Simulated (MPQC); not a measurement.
**H2S (hydrogen sulfide) at HF/aug-cc-pVTZ**

What is the energy change on altering one bond length of H2S (hydrogen sulfide) at HF/aug-cc-pVTZ? 

Program for the calculation: MPQC 2.3.1.

10 further runs of the same task are left out: 3 that didn't finish, 7 set aside as unsound or not needed.

**Experimental background.**

For the gas, Raman spectroscopy puts the symmetric stretch ν₁ at 2602 cm⁻¹ at room temperature, in a natural fluid inclusion that also holds CH₄, CO₂ and N₂ [3]. Infrared absorption of H₂S diluted in SF₆ has its characteristic peak at 2625 cm⁻¹ [2]. The first is assigned to ν₁ but lies roughly 10 cm⁻¹ below the value of the isolated molecule, as expected for a dense gas mixture. The second is a maximum within the rotational structure, not a band origin, and does not separate the symmetric from the antisymmetric stretch.

In ice at 10 K, H₂S formed from SO₂ and H atoms absorbs at 2559 cm⁻¹ [1]. A small band at 1860 cm⁻¹ in the deuterium experiment is assigned to the D–S stretch of solid D₂S [1]. Both belong to molecules with neighbours, which lower the stretching frequency, so the gas values suit a free-molecule calculation better. Harmonic S–H frequencies should be expected roughly 4% above the measured fundamentals.

Photofragment excitation of jet-cooled H₂S in argon gives a single rovibronic line, 0₀₀–1₁₀ (upper–lower), at 71877.7 cm⁻¹, and a feature dominated by 1₁₀–0₀₀ at 71916.5 cm⁻¹ [4]. The rotationless band origin lies between them. These lines test energy differences between specific levels, not a vertical excitation energy.

Sources

[1] "Chemical pathways of SO2 with hydrogen atoms on interstellar ice analogues" (2024, arXiv:2411.09129)
[2] "Electrochemical and Infrared Absorption Spectroscopy Detection of SF6 Decomposition Products" (2017, doi:10.3390/s17112627)
[3] "Phase transitions in natural C-O-H-N-S fluid inclusions - implications for gas mixtures and the behavior of solid H2S at low temperatures" (2021, doi:10.1038/s41467-021-27269-6)
[4] "Rotational and nuclear-spin level dependent photodissociation dynamics of H2S" (2021, doi:10.1038/s41467-021-24782-6)

This is context; the session makes no direct comparison.

## Step 1: The system as given

H2S has 3 atoms, charge 0, and is taken as a singlet. As SMILES, `S`. The shape is that of a PBE0-D4/def2-TZVP optimisation.

Bond lengths: S1–H2 1.341 Å, S1–H3 1.341 Å. Angles: H2–S1–H3 92.3°.

## Step 2: A single-point energy at HF/aug-cc-pVTZ

File input.in:

```
% emacs should use -*- KeyVal -*- mode
molecule<Molecule>: (
   symmetry = c1
   unit = angstrom
   { atoms geometry } = {
      S  [ 0.495500    -0.280600     0.243900 ]
      H  [ 0.097900     0.997700     0.162400 ]
      H  [ -0.593400    -0.717100    -0.406300 ]
   }
)
basis<GaussianBasisSet>: (
   name = "aug-cc-pVTZ"
   molecule = $:molecule
   basisdir = "."
   puream = yes
)
mpqc: (
   checkpoint = no
   savestate = no
   restart = no
   do_energy = yes
   do_gradient = no
   optimize = no
   mole<CLHF>: (
      molecule = $:molecule
      basis = $:basis
      total_charge = 0
      memory = 1000000000
      print_evals = yes
      print_npa = yes
      maxiter = 120
      value_accuracy = 1e-08
      guess_wavefunction<CLHF>: (
         molecule = $:molecule
         total_charge = 0
         memory = 1000000000
         value_accuracy = 1e-3
         basis<GaussianBasisSet>: (
            name = "STO-2G"
            molecule = $:molecule
         )
      )
   )
)
```

The basis set aug-cc-pVTZ is read from a file made from the Basis Set Exchange's data (not shown).

Started as:

```sh
mpqc input.in > input.out
```

The program printed, shortened:

```text
MPQC: Massively Parallel Quantum Chemistry
[...]
  LUMO is    10   A =   0.028747
  total scf energy = -398.7137891349
Value of the MolecularEnergy: -398.7137891349
[...]
      symmetry = c1
[...]
```

Run time: 20 s. Hardware: 1 thread of Arm Neoverse N1, shared host; peak memory 0.52 GiB.

## Step 3: The distorted shape

File run.in:

```
molecule<Molecule>: (
  symmetry = c1
  unit = bohr
  { atoms geometry } = {
    S  [ 1.55360432  -0.28282586   0.82947261 ]
    H  [ 0.80224921   2.13281104   0.67545993 ]
    H  [ -1.12136348  -1.35512260  -0.76779572 ]
  }
)
basis<GaussianBasisSet>: (
  name = "aug-cc-pVTZ"
  molecule = $:molecule
  basisdir = "."
  puream = yes
)
mpqc: (
  checkpoint = no
  savestate = no
  restart = no
  do_energy = yes
  do_gradient = no
  optimize = no
  mole<CLHF>: (
    molecule = $:molecule
    basis = $:basis
    total_charge = 0
    memory = 1000000000
    print_evals = yes
    print_npa = yes
    maxiter = 120
    value_accuracy = 1e-08
    guess_wavefunction<CLHF>: (
      molecule = $:molecule
      total_charge = 0
      memory = 1000000000
      value_accuracy = 1e-3
      basis<GaussianBasisSet>: (
        name = "MINI (Huzinaga)"
        molecule = $:molecule
      )
    )
  )
)
```

The basis set aug-cc-pVTZ is read from a file made from the Basis Set Exchange's data (not shown).

Started as:

```sh
mpqc run.in > run.out
```

The program printed, shortened:

```text
MPQC: Massively Parallel Quantum Chemistry
[...]
  LUMO is    10   A =   0.021503
  total scf energy = -398.6641389510
Value of the MolecularEnergy: -398.6641389510
[...]
      symmetry = c1
[...]
```

Run time: 21 s. Hardware: 1 thread of Arm Neoverse N1, shared host; peak memory 0.51 GiB.

## Step 4: What came out

At HF/aug-cc-pVTZ:

| quantity | value |
| --- | --- |
| first shape: total energy | -398.71379 Eh |
| first shape: HOMO energy | -10.49 eV |
| first shape: LUMO energy | 0.78 eV |
| first shape: HOMO–LUMO gap | 11.27 eV |
| distorted shape: total energy | -398.66414 Eh |
| distorted shape: HOMO energy | -10.51 eV |
| distorted shape: LUMO energy | 0.59 eV |
| distorted shape: HOMO–LUMO gap | 11.10 eV |
| energy change with the S1–H3 bond stretched from 1.341 to 1.744 Å | 1.351 eV |

What this shows: With the S1–H3 bond stretched from 1.341 to 1.744 Å the energy rises by 1.35 eV (31 kcal/mol). The first shape isn't relaxed at this level, so the change isn't measured from a minimum.
